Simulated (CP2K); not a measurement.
# C2H4Cl2 (1,1-dichloroethane): PBE/cc-pVDZ

Aim: the energy change on altering one bond length of C2H4Cl2 (1,1-dichloroethane) at PBE/cc-pVDZ, from 2 runs. 

The calculation is run with CP2K 2026.2.

**Experimental background.**

From NIST CCCBDB, for the gas: dipole moment 2.06 D.

How close the calculation comes is told below.

## (1) Starting point

C2H4Cl2: 8 atoms, total charge 0, spin state singlet. As SMILES, `CC(Cl)Cl`. Geometry: relaxed at PBE0-D4/def2-TZVP.

Bond lengths: C1–C2 1.504 Å, C2–Cl3 1.777 Å, C2–Cl4 1.777 Å, C1–H5 1.090 Å, C1–H6 1.091 Å, C1–H7 1.091 Å, C2–H8 1.087 Å. Some angles: C1–C2–Cl3 110.8°, C1–C2–Cl4 110.8°, Cl3–C2–Cl4 110.4°, C1–C2–H8 112.5°, Cl3–C2–H8 106.0°, Cl4–C2–H8 106.0°, C2–C1–H5 110.4°, C2–C1–H6 109.6°, C2–C1–H7 109.6°, H5–C1–H6 109.0°.

## (2) The energy at PBE/cc-pVDZ

gas.inp

```
&global
   project gas
   run_type ENERGY
   print_level MEDIUM
&end

&force_eval
   method QS
   &dft
      basis_set_file_name ./cc_pvdz.basis
      potential_file_name POTENTIAL
      &qs
         method GAPW
         eps_default 1.0E-10
      &end
      &mgrid
         cutoff 280
         rel_cutoff 50
         ngrids 4
      &end
      &poisson
         periodic NONE
         poisson_solver MULTIPOLE
      &end
      &scf
         scf_guess ATOMIC
         eps_scf 1.0E-06
         max_scf 30
         &ot
            minimizer DIIS
            preconditioner FULL_ALL
         &end
         &outer_scf
            eps_scf 1.0E-06
            max_scf 8
         &end
      &end
      &xc
         &xc_functional
            &gga_x_pbe
            &end
            &gga_c_pbe
            &end
         &end
      &end
      &print
         &moments
            periodic F
            reference COM
            max_moment 1
         &end
         &mo_cubes
            nlumo 1
            nhomo -1
            write_cube F
         &end
         &lowdin ON
         &end
         &hirshfeld OFF
         &end
      &end
   &end
   &subsys
      &cell
         abc 9.8 10.2 9.2
         periodic NONE
      &end
      &coord
         UNIT bohr
         C      0.4025495     1.5082282    -0.0040062
         C     -0.3513568    -1.2196670     0.2489903
         Cl     2.0934386    -3.2421842    -0.8522098
         Cl    -3.2078857    -1.8287069    -1.4091877
         H      0.7361806     1.9800550    -1.9812834
         H     -1.1018237     2.7133444     0.7294154
         H      2.1299670     1.8516670     1.0690748
         H     -0.7010506    -1.7627176     2.1991877
      &end
      &topology
         &center_coordinates
         &end
      &end
      &kind C
         basis_set cc-pVDZ
         potential ALL
         lebedev_grid 194
         radial_grid 100
      &end
      &kind Cl
         basis_set cc-pVDZ
         potential ALL
         lebedev_grid 194
         radial_grid 100
      &end
      &kind H
         basis_set cc-pVDZ
         potential ALL
         lebedev_grid 194
         radial_grid 100
      &end
   &end
&end
```

Launch:

```sh
$ OMP_NUM_THREADS=1 cp2k.psmp -i gas.inp -o gas.out
```

The program printed (excerpt; [...] marks lines left out):

```text
CP2K| version string:                                       CP2K version 2026.2
[...]
 GLOBAL| Method name                                                        CP2K
[...]
 GLOBAL| Run type                                                         ENERGY
[...]
 DFT| Spin restricted Kohn-Sham (RKS) calculation                            RKS
 DFT| Multiplicity                                                             1
[...]
 DFT| Charge                                                                   0
[...]
 FUNCTIONAL| GGA_X_PBE:
[...]
 FUNCTIONAL| GGA_C_PBE:
[...]
 QS| Method:                                                                GAPW
[...]
 QS| Density cutoff [a.u.]:                                                140.0
[...]
 QS| Relative density cutoff [a.u.]:                                        25.0
[...]
                             - Atoms:                                          8
[...]
                             - Spherical basis functions:                     84
[...]
 Number of electrons:                                                         50
[...]
     1 OT DIIS     0.15E+00    0.8     0.54531745      -929.6696163964 -9.30E+02
[...]
     7 OT DIIS     0.15E+00    0.8     0.00000072      -998.5435838294 -3.78E-09
  *** SCF run converged in     7 steps ***
[...]
  Overlap energy of the core charge distribution:               0.00000364849055
  Self energy of the core charge distribution:               -461.55224186699843
  Core Hamiltonian energy:                                   -543.79799071724278
  Hartree energy:                                             118.64994611995476
  Exchange-correlation energy:                                -12.63518485553070
[...]
                     Mulliken Population Analysis
 #  Atom  Element  Kind  Atomic population                           Net charge
       1     C        1          5.958995                              0.041005
       2     C        1          6.210093                             -0.210093
       3     Cl       2         17.053595                             -0.053595
       4     Cl       2         17.053357                             -0.053357
       5     H        3          0.942156                              0.057844
       6     H        3          0.946402                              0.053598
       7     H        3          0.946646                              0.053354
       8     H        3          0.888755                              0.111245
 # Total charge                             50.000000                  0.000000
[...]
  Dipole moment [Debye]
    X=  0.2812893E+00 Y=  0.1557293E+01 Z=  0.1253365E+01  Total=      2.0187146
[...]
 HOMO - LUMO gap [eV] :    6.337808
 ENERGY| Total FORCE_EVAL ( QS ) energy [hartree]           -998.543583829399950
[...]
```

Run time: 30 s. Hardware: 1 thread of Arm Neoverse V2, shared host; peak memory 0.53 GiB.

## (3) The distorted shape, same level

molecule.xyz

```xyz
8

C     -0.061233     0.743594    -0.172487
C     -0.460183    -0.699946    -0.038607
Cl     0.833547    -1.770216    -0.621337
Cl    -1.971793    -1.022236    -0.916077
H      0.115317     0.993274    -1.218817
H     -0.857313     1.381314     0.215623
H      1.127130     0.979860     0.565730
H     -0.645233    -0.987316     0.993393
```

qs.inp

```
&GLOBAL
 PROJECT_NAME qs
 RUN_TYPE ENERGY
 PRINT_LEVEL MEDIUM
&END GLOBAL
&FORCE_EVAL
 METHOD QS
 &DFT
  BASIS_SET_FILE_NAME ./cc_pvdz.basis
  POTENTIAL_FILE_NAME POTENTIAL
  # Quickstep
  &QS
   METHOD GAPW
   EPS_DEFAULT 1.0E-10
  &END QS
  # real-space grids
  &MGRID
   CUTOFF 280
   REL_CUTOFF 50
   NGRIDS 4
  &END MGRID
  # isolated system
  &POISSON
   PERIODIC NONE
   POISSON_SOLVER MULTIPOLE
  &END POISSON
  # self-consistent field
  &SCF
   SCF_GUESS ATOMIC
   EPS_SCF 1.0E-06
   MAX_SCF 50
   &OT
    MINIMIZER DIIS
    PRECONDITIONER FULL_ALL
   &END OT
   &OUTER_SCF
    EPS_SCF 1.0E-06
    MAX_SCF 10
   &END OUTER_SCF
  &END SCF
  &XC
   &XC_FUNCTIONAL
    &GGA_X_PBE
    &END GGA_X_PBE
    &GGA_C_PBE
    &END GGA_C_PBE
   &END XC_FUNCTIONAL
  &END XC
  # extra output
  &PRINT
   &MOMENTS
    PERIODIC F
    REFERENCE COM
    MAX_MOMENT 1
   &END MOMENTS
   &MO_CUBES
    NLUMO 1
    NHOMO -1
    WRITE_CUBE F
   &END MO_CUBES
   &LOWDIN ON
   &END LOWDIN
   &HIRSHFELD OFF
   &END HIRSHFELD
  &END PRINT
 &END DFT
 &SUBSYS
  # box in angstrom
  &CELL
   ABC 10.1 10.2 9.2
   PERIODIC NONE
  &END CELL
  &TOPOLOGY
   COORD_FILE_NAME molecule.xyz
   COORD_FILE_FORMAT XYZ
   &CENTER_COORDINATES
   &END CENTER_COORDINATES
  &END TOPOLOGY
  &KIND C
   BASIS_SET cc-pVDZ
   POTENTIAL ALL
   LEBEDEV_GRID 194
   RADIAL_GRID 100
  &END KIND
  &KIND Cl
   BASIS_SET cc-pVDZ
   POTENTIAL ALL
   LEBEDEV_GRID 194
   RADIAL_GRID 100
  &END KIND
  &KIND H
   BASIS_SET cc-pVDZ
   POTENTIAL ALL
   LEBEDEV_GRID 194
   RADIAL_GRID 100
  &END KIND
 &END SUBSYS
&END FORCE_EVAL
```

Launch:

```sh
$ OMP_NUM_THREADS=1 cp2k.psmp -i qs.inp > qs.out 2>&1
```

The program printed (excerpt; [...] marks lines left out):

```text
CP2K| version string:                                       CP2K version 2026.2
[...]
 GLOBAL| Method name                                                        CP2K
[...]
 GLOBAL| Run type                                                         ENERGY
[...]
 DFT| Spin restricted Kohn-Sham (RKS) calculation                            RKS
 DFT| Multiplicity                                                             1
[...]
 DFT| Charge                                                                   0
[...]
 FUNCTIONAL| GGA_X_PBE:
[...]
 FUNCTIONAL| GGA_C_PBE:
[...]
 QS| Method:                                                                GAPW
[...]
 QS| Density cutoff [a.u.]:                                                140.0
[...]
 QS| Relative density cutoff [a.u.]:                                        25.0
[...]
                             - Atoms:                                          8
[...]
                             - Spherical basis functions:                     84
[...]
 Number of electrons:                                                         50
[...]
     1 OT DIIS     0.15E+00    0.8     0.58687079      -921.6618200523 -9.22E+02
[...]
     5 OT DIIS     0.15E+00    0.8     0.00000076      -998.5110153021 -6.75E-10
  *** SCF run converged in     5 steps ***
[...]
  Overlap energy of the core charge distribution:               0.00000280138671
  Self energy of the core charge distribution:               -461.55224186699843
  Core Hamiltonian energy:                                   -544.01961990337293
  Hartree energy:                                             118.83418130075172
  Exchange-correlation energy:                                -12.54945128748941
[...]
  Dipole moment [Debye]
    X=  0.9905793E-01 Y=  0.1454438E+01 Z=  0.1147845E+01  Total=      1.8554649
[...]
 HOMO - LUMO gap [eV] :    6.283092
 ENERGY| Total FORCE_EVAL ( QS ) energy [hartree]           -998.511015302106330
[...]
```

It took 46 s on 1 thread of Arm Neoverse V2, shared host; peak memory 0.55 GiB.

## (4) What came out

At PBE/cc-pVDZ:

| quantity | value |
| --- | --- |
| first shape: total energy | -998.54358 Eh |
| first shape: dipole moment | 2.02 D |
| first shape: HOMO energy | -7.04 eV |
| first shape: LUMO energy | -0.70 eV |
| first shape: HOMO–LUMO gap | 6.34 eV |
| distorted shape: total energy | -998.51102 Eh |
| distorted shape: dipole moment | 1.86 D |
| distorted shape: HOMO energy | -7.05 eV |
| distorted shape: LUMO energy | -0.76 eV |
| distorted shape: HOMO–LUMO gap | 6.28 eV |
| energy change with the C1–H7 bond stretched from 1.091 to 1.419 Å | 0.886 eV |

In words: With the C1–H7 bond stretched from 1.091 to 1.419 Å the energy rises by 0.89 eV (20.4 kcal/mol). The first shape isn't relaxed at this level, so the change isn't measured from a minimum. Experiment gives 2.06 D for the dipole moment (NIST CCCBDB), so the computed value is 0.04 D (2.0 %) too low.
